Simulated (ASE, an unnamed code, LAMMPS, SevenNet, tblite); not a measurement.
**Ladder of methods for the lattice constant a of cuprite Ag₂O**

Reference value: 4.745 Å (measured, 15 K, not corrected to a static lattice; as tabulated in Gupta et al. (2014), arXiv:1311.4701).

| level (code) | value (Å) | difference (%) |
|---|---|---|
| ionic model woodley1999 (rigid ions, LAMMPS) | 4.720 | -0.53 |
| EMT (set for H, C, N, O) (ASE) | 5.027 | +5.94 |
| GFN1-xTB (tblite) | 4.847 | +2.15 |
| IPEA1-xTB (tblite) | 4.828 | +1.75 |
| SevenNet-l3i5 (SevenNet) | 4.843 | +2.07 |
| LDA (unnamed code) | 4.637 | -2.28 |
| PBE (unnamed code) | 4.812 | +1.41 |
| PBEsol (unnamed code) | 4.707 | -0.80 |
| HSE06 (unnamed code) | 4.791 | +0.97 |

Leaving aside ionic model woodley1999, EMT (set for H, C, N, O), IPEA1-xTB, which can be fitted to such values or carry a doubt: Nearest, with PBEsol too close to either of the others to rank at a margin of 0.33 % (twice that across the reference) picked here for doubts on the reference and the settings, and for temperature and zero-point motion: PBEsol (-0.80 %), HSE06 (+0.97 %), PBE (+1.41 %). Farthest off, and too close to rank: LDA (-2.28 %), GFN1-xTB (+2.15 %), SevenNet-l3i5 (+2.07 %). Every level misses the reference by more than 0.5 %.

The measured value isn't corrected to a static lattice, so vibrations enter the comparison. A static lattice is as a rule a little smaller than the measured one, but Ag₂O shrinks on heating (negative thermal expansion), so the rule need not hold here.  EMT (set for H, C, N, O): the source marks these parameters as not for serious use. GFN1-xTB: the method was fitted mainly to molecules. GFN1-xTB, IPEA1-xTB: the run uses a supercell at the zone centre in place of a k mesh. IPEA1-xTB: this parameter set was refitted to ionisation energies, not structures. IPEA1-xTB, PBE: these levels close the gap of the solid. Cutoffs and k meshes differ between the levels. The unnamed code's density-functional and Hartree–Fock values are scalar-relativistic unless marked +SOC, with PAW data made under PBE.

Empirical potentials (EMT (set for H, C, N, O), ionic model woodley1999) are fitted to chosen data, which need not cover the solid at hand: agreement can be built in, and what lay outside the fit can be far off. Machine-learned potentials (SevenNet-l3i5) are trained on DFT data, which may include these solids.

Differences are worked out from the printed values.

The unnamed code is a first-principles code.
